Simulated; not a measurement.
# C₃H₅Cl: single points with varied inputs

How do the results and run time of C₃H₅Cl respond when the settings are drawn wide?

The runs use an electronic-structure code, Gaussian basis; the settings change from run to run.

## (1) The geometry

The geometry comes from an earlier relaxation with PBE0-D4 in a triple-zeta def2 set; it is a stationary point, not always the lowest conformer.

SMILES `C/C=C\Cl`, 9 atoms, charge 0, spin multiplicity 1.

Atoms are counted from 1 here; the program's logs count them from 0.

Bond lengths: C1–C2 1.491 Å, C1–H5 1.094 Å, C1–H6 1.094 Å, C1–H7 1.090 Å, C2–C3 1.324 Å, C2–H8 1.086 Å, C3–Cl4 1.724 Å, C3–H9 1.081 Å. Angles: C2–C1–H5 111.1°, C2–C1–H6 111.0°, C2–C1–H7 111.4°, H5–C1–H6 106.7°, H5–C1–H7 108.3°, H6–C1–H7 108.3°, C1–C2–C3 125.6°, C1–C2–H8 118.6°, C3–C2–H8 115.8°, C2–C3–Cl4 122.8°, C2–C3–H9 123.8°, Cl4–C3–H9 113.4°.

## (2) wB97/ANO-RCC-VTZP

Options: density fitting with cc-pVTZ-jkfit.

in.yaml

```yaml
crystal:
  periodic: [false, false, false]
  atoms:
    - {symbol: C, position_ang: [-0.032110, 0.963734, -0.618222]}
    - {symbol: C, position_ang: [0.566177, -0.193845, 0.106879]}
    - {symbol: C, position_ang: [-0.109597, -1.142076, 0.737066]}
    - {symbol: Cl, position_ang: [-1.831574, -1.171197, 0.809167]}
    - {symbol: H, position_ang: [-0.690413, 0.625554, -1.423420]}
    - {symbol: H, position_ang: [-0.643944, 1.573628, 0.052431]}
    - {symbol: H, position_ang: [0.737846, 1.601045, -1.051915]}
    - {symbol: H, position_ang: [1.647916, -0.287199, 0.133625]}
    - {symbol: H, position_ang: [0.355700, -1.969664, 1.254400]}
basis:
  gaussian: {orbitals: ANO-RCC-VTZP, fitting: {mean_field: cc-pVTZ-jkfit}}
hamiltonian: {xc: {name: wB97}}
output: {forces: true}
```

Launch:

```bash
> dft run in.yaml --threads 4 --pin off --events-out ev --progress --plain --max-ram 10444MiB
```

What it wrote:

```text
Functional definition: wB97
  name "wB97"
  cite "Chai & Head-Gordon, J. Chem. Phys. 128, 084106 (2008) doi:10.1063/1.2834918"
  cite "Becke, J. Chem. Phys. 107, 8554 (1997) doi:10.1063/1.475007"
  parameter omega = 0.4/bohr
  parameter cx1 = 1.13116
  parameter cx2 = -2.74915
  parameter cx3 = 12.0900
  parameter cx4 = -5.71642
  parameter css1 = -2.55352
  parameter css2 = 11.8926
  parameter css3 = -26.9452
  parameter css4 = 17.0927
  parameter cos1 = 3.99051
  parameter cos2 = -17.0066
  parameter cos3 = 1.07292
  parameter cos4 = 8.88211
  # The coefficients of nought are those of the uniform gas.
  exchange = spin_sum(e_x_unif_sr(omega)*poly(b97_u_x, 1, cx1, cx2, cx3, cx4)) + exact_x_lr(omega)
  correlation = spin_sum(e_c_pw_same_spin*poly(b97_u_same, 1, css1, css2, css3, css4))
      + integral(e_c_pw_opposite_spin*poly(b97_u_opposite, 1, cos1, cos2, cos3, cos4))
508 factors; integrals over basis functions are off by at most 4.2e-1 eV
508 factors; integrals over basis functions are off by at most 7.0e-3 eV
mean field evaluation 1: about -15753.2849 eV, gradient 3.3e1 eV
mean field evaluation 2: about -15754.6490 eV, gradient 2.4e1 eV
mean field evaluation 4: about -15755.9484 eV, gradient 1.5e0 eV
mean field evaluation 8: about -15755.9533 eV, gradient 1.2e-1 eV
mean field evaluation 16: about -15755.9534 eV, gradient 4.8e-5 eV
mean field -15755.95338824 eV, -579.0206072492 hartree, gradient 4.8e-5 eV, S^2 0.000000; 0 other end points of the search recorded, 0 dependent functions left out
the calculation of the forces begins
reference -15755.95337379 eV, -579.0206067181 hartree; 20, 20 occupied and 174, 174 virtual orbitals, 508 factors
Total energy: -15755.95337379 eV, -579.0206067181 hartree
Relativity: scalar
Atom 0 at    -0.032110     0.963734    -0.618222 Å, force    -0.152540     0.213279    -0.131638 eV/Å
Atom 1 at     0.566177    -0.193845     0.106879 Å, force     0.073915    -0.251397     0.159553 eV/Å
Atom 2 at    -0.109597    -1.142076     0.737066 Å, force     0.100175     0.055644    -0.039030 eV/Å
Atom 3 at    -1.831574    -1.171197     0.809167 Å, force    -0.072103     0.020870    -0.011419 eV/Å
Atom 4 at    -0.690413     0.625554    -1.423420 Å, force     0.018920    -0.006898     0.017265 eV/Å
Atom 5 at    -0.643944     1.573628     0.052431 Å, force     0.018239    -0.018194    -0.002550 eV/Å
Atom 6 at     0.737846     1.601045    -1.051915 Å, force    -0.004222     0.000251     0.000186 eV/Å
Atom 7 at     1.647916    -0.287199     0.133625 Å, force     0.002208    -0.005293     0.002676 eV/Å
Atom 8 at     0.355700    -1.969664     1.254400 Å, force     0.015408    -0.008262     0.004958 eV/Å
Dipole moment:     0.314054     0.107168    -0.078519 e Å
```

Wall time 6 s (4 threads of Arm Neoverse V2, shared host); peak memory 0.47 GiB.

Largest force 0.307 eV/Å, dipole 1.64 D.

## (3) BLYP/cc-pVTZ

This run has D4 dispersion, relativity set to scalar.

in.yaml: that of step 2 with these lines changed.

```diff
@@ -13,4 +13,3 @@
 basis:
-  gaussian: {orbitals: ANO-RCC-VTZP, fitting: {mean_field: cc-pVTZ-jkfit}}
-hamiltonian: {xc: {name: wB97}}
-output: {forces: true}
+  gaussian: {orbitals: cc-pVTZ}
+hamiltonian: {xc: {name: BLYP}, dispersion: d4, pseudopotentials: {relativity: scalar}}
```

Same command.

What it wrote:

```text
Functional definition: BLYP
  name "BLYP"
  cite "Becke, Phys. Rev. A 38, 3098 (1988) doi:10.1103/PhysRevA.38.3098"
  cite "Lee, Yang & Parr, Phys. Rev. B 37, 785 (1988) doi:10.1103/PhysRevB.37.785"
  parameter beta = 0.0042
  parameter a = 0.04918
  parameter b = 0.132
  parameter c = 0.2533
  parameter d = 0.349
  exchange = b88_x(beta = beta)
  correlation = lyp_c(a = a, b = b, c = c, d = d)
1065 factors; their error is unknown
mean field evaluation 1: about -15734.4375 eV, gradient 7.9e1 eV
mean field evaluation 2: about -15697.2624 eV, gradient 1.4e2 eV
mean field evaluation 4: about -15748.2758 eV, gradient 2.4e1 eV
mean field evaluation 8: about -15749.6278 eV, gradient 2.9e-1 eV
mean field evaluation 16: about -15749.6004 eV, gradient 3.3e-4 eV
mean field -15749.60042469 eV, -578.7871401447 hartree, gradient 3.4e-5 eV, S^2 0.000000; 0 other end points of the search recorded, 0 dependent functions left out
reference -15749.60075618 eV, -578.7871523267 hartree; 20, 20 occupied and 174, 174 virtual orbitals, 1065 factors
Total energy: -15749.97663575 eV, -578.8009656462 hartree
Relativity: scalar
```

Wall time 1.2 s (4 threads of Arm Neoverse V2, shared host).

## (4) B2PLYP/def2-SVPD

Options: a grid of angular degree 11, finite nuclei.

in.yaml: that of step 3 with these lines changed.

```diff
@@ -13,3 +13,4 @@
 basis:
-  gaussian: {orbitals: cc-pVTZ}
-hamiltonian: {xc: {name: BLYP}, dispersion: d4, pseudopotentials: {relativity: scalar}}
+  gaussian: {orbitals: def2-SVPD, final_grid: {core_spheres: 5, valence_spheres: 4, degree: 11}, nuclear_model: gaussian}
+hamiltonian: {xc: {name: B2PLYP}}
+output: {forces: true}
```

Same command.

What it wrote:

```text
Functional definition: B2PLYP
  name "B2PLYP"
  cite "Grimme, J. Chem. Phys. 124, 034108 (2006) doi:10.1063/1.2148954"
  cite "Becke, Phys. Rev. A 38, 3098 (1988) doi:10.1103/PhysRevA.38.3098"
  cite "Lee, Yang & Parr, Phys. Rev. B 37, 785 (1988) doi:10.1103/PhysRevB.37.785"
  parameter a = 0.53
  parameter c = 0.27
  exchange = (1 - a)*b88_x + a*exact_x
  correlation = (1 - c)*lyp_c + c*(mp2_os + mp2_ss)
1247 factors; integrals over basis functions are off by at most 9.8e-4 eV
mean field evaluation 1: about -15692.8747 eV, gradient 3.4e1 eV
mean field evaluation 2: about -15693.0573 eV, gradient 3.4e1 eV
mean field evaluation 4: about -15696.0015 eV, gradient 3.8e0 eV
mean field evaluation 8: about -15696.0414 eV, gradient 4.4e-1 eV
mean field evaluation 16: about -15696.0420 eV, gradient 1.0e-4 eV
mean field -15696.04195233 eV, -576.8189025887 hartree, gradient 6.7e-6 eV, S^2 0.000000; 0 other end points of the search recorded, 0 dependent functions left out
8 core orbitals not correlated: weight in the atoms' cores, before any rotation towards them, 1.000 or more for the frozen orbitals, at most 0.000 for the correlated occupied ones
reference -15696.04205335 eV, -576.8189063013 hartree; 12, 12 occupied and 107, 107 virtual orbitals, 1247 factors
second order -19.26439741 eV of doubles, -0.00000000 eV of singles
the calculation of the forces begins
Total energy: -15701.24344065 eV, -577.0100537589 hartree
Atom 0 at    -0.032110     0.963734    -0.618222 Å, force     0.018079    -0.154031     0.099207 eV/Å
Atom 1 at     0.566177    -0.193845     0.106879 Å, force     0.342476     0.472066    -0.313779 eV/Å
Atom 2 at    -0.109597    -1.142076     0.737066 Å, force     0.068526    -0.339983     0.216091 eV/Å
Atom 3 at    -1.831574    -1.171197     0.809167 Å, force    -0.563453    -0.074615     0.065310 eV/Å
Atom 4 at    -0.690413     0.625554    -1.423420 Å, force    -0.147371    -0.022851    -0.229291 eV/Å
Atom 5 at    -0.643944     1.573628     0.052431 Å, force    -0.136576     0.203885     0.121496 eV/Å
Atom 6 at     0.737846     1.601045    -1.051915 Å, force     0.149270     0.173436    -0.115906 eV/Å
Atom 7 at     1.647916    -0.287199     0.133625 Å, force     0.204438    -0.068305     0.036957 eV/Å
Atom 8 at     0.355700    -1.969664     1.254400 Å, force     0.064610    -0.189601     0.119916 eV/Å
Dipole moment:     0.302464     0.101559    -0.074558 e Å
```

Run time: 2.3 s. Hardware: 4 threads of Arm Neoverse V2, shared host.

Largest force 0.662 eV/Å, dipole 1.57 D.

## (5) HF/6-31G

Set apart from the defaults: a point charge of -1.00 e beside it, the search for lower states set to light.

in.yaml: that of step 4 with these lines changed.

```diff
@@ -13,4 +13,5 @@
 basis:
-  gaussian: {orbitals: def2-SVPD, final_grid: {core_spheres: 5, valence_spheres: 4, degree: 11}, nuclear_model: gaussian}
-hamiltonian: {xc: {name: B2PLYP}}
+  gaussian: {orbitals: 6-31G, point_charges: [{charge: -1.00, position_ang: [6.453, 0.638, -0.839]}]}
+hamiltonian: {xc: {name: HF}}
+scf: {lower_state_search: light}
 output: {forces: true}
```

Launched as before.

What it wrote:

```text
Functional definition: HF
  name "HF"
  cite "Fock, Z. Phys. 61, 126 (1930) doi:10.1007/BF01340294"
  parent pbe
  exchange = exact_x
  correlation = 0
682 factors; integrals over basis functions are off by at most 2.3e-4 eV
mean field evaluation 1: about -15669.8980 eV, gradient 2.0e1 eV
mean field evaluation 2: about -15669.9005 eV, gradient 2.0e1 eV
mean field evaluation 4: about -15671.2212 eV, gradient 2.8e0 eV
mean field evaluation 8: about -15671.2486 eV, gradient 8.5e-3 eV
mean field -15671.24856304 eV, -575.9077623380 hartree, gradient 2.2e-5 eV, S^2 0.000000; 0 other end points of the search recorded, 0 dependent functions left out
the calculation of the forces begins
reference -15671.24856304 eV, -575.9077623380 hartree; 20, 20 occupied and 30, 30 virtual orbitals, 682 factors
Total energy: -15671.24856304 eV, -575.9077623380 hartree
Atom 0 at    -0.032110     0.963734    -0.618222 Å, force    -0.225002     0.515686    -0.323524 eV/Å
Atom 1 at     0.566177    -0.193845     0.106879 Å, force     0.416380    -0.665402     0.418502 eV/Å
Atom 2 at    -0.109597    -1.142076     0.737066 Å, force     2.643375    -0.007978    -0.074212 eV/Å
Atom 3 at    -1.831574    -1.171197     0.809167 Å, force    -2.356445    -0.148135     0.167955 eV/Å
Atom 4 at    -0.690413     0.625554    -1.423420 Å, force     0.208621     0.110282     0.196564 eV/Å
Atom 5 at    -0.643944     1.573628     0.052431 Å, force     0.193482    -0.137380    -0.190801 eV/Å
Atom 6 at     0.737846     1.601045    -1.051915 Å, force    -0.217060    -0.212178     0.140694 eV/Å
Atom 7 at     1.647916    -0.287199     0.133625 Å, force    -0.388784     0.114429    -0.068393 eV/Å
Atom 8 at     0.355700    -1.969664     1.254400 Å, force    -0.220197     0.436405    -0.275469 eV/Å
Dipole moment:     0.585147     0.172202    -0.130769 e Å
```

Wall time 0.25 s (4 threads of Arm Neoverse V2, shared host).

Largest force 2.644 eV/Å, dipole 3.00 D.

## (6) r2SCANh/6-31++G**

in.yaml: that of step 5 with these lines changed.

```diff
@@ -13,5 +13,3 @@
 basis:
-  gaussian: {orbitals: 6-31G, point_charges: [{charge: -1.00, position_ang: [6.453, 0.638, -0.839]}]}
-hamiltonian: {xc: {name: HF}}
-scf: {lower_state_search: light}
-output: {forces: true}
+  gaussian: {orbitals: "6-31++G**"}
+hamiltonian: {xc: {name: r2SCANh}}
```

The command is unchanged.

What it wrote:

```text
Functional definition: r2SCANh
  name "r2SCANh"
  cite "Bursch, Neugebauer, Ehlert & Grimme, J. Chem. Phys. 156, 134105 (2022) doi:10.1063/5.0086040"
  cite "Furness, Kaplan, Ning, Perdew & Sun, J. Phys. Chem. Lett. 11, 8208 (2020) doi:10.1021/acs.jpclett.0c02405"
  cite "Furness, Kaplan, Ning, Perdew & Sun, J. Phys. Chem. Lett. 11, 9248 (2020) doi:10.1021/acs.jpclett.0c03077"
  parent r2scan
  parameter a = 0.1
  parameter k0 = 0.174
  parameter k1 = 0.065
  parameter a1 = 4.9479
  exchange = (1 - a)*r2scan_x(k0 = k0, k1 = k1, a1 = a1) + a*exact_x
  correlation = r2scan_c
1130 factors; their error is unknown
mean field evaluation 1: about -15699.4971 eV, gradient 6.8e1 eV
mean field evaluation 2: about -15687.0795 eV, gradient 9.3e1 eV
mean field evaluation 4: about -15711.1602 eV, gradient 1.1e1 eV
mean field evaluation 8: about -15711.4385 eV, gradient 3.2e-1 eV
mean field evaluation 16: about -15711.4387 eV, gradient 1.3e-5 eV
mean field -15711.43872206 eV, -577.3847234400 hartree, gradient 1.3e-5 eV, S^2 0.000000; 0 other end points of the search recorded, 0 dependent functions left out
reference -15711.43874901 eV, -577.3847244303 hartree; 20, 20 occupied and 90, 90 virtual orbitals, 1130 factors
Total energy: -15711.43874901 eV, -577.3847244303 hartree
```

It took 1.6 s on 4 threads of Arm Neoverse V2, shared host.

(Part 1 of 2 ends here.)
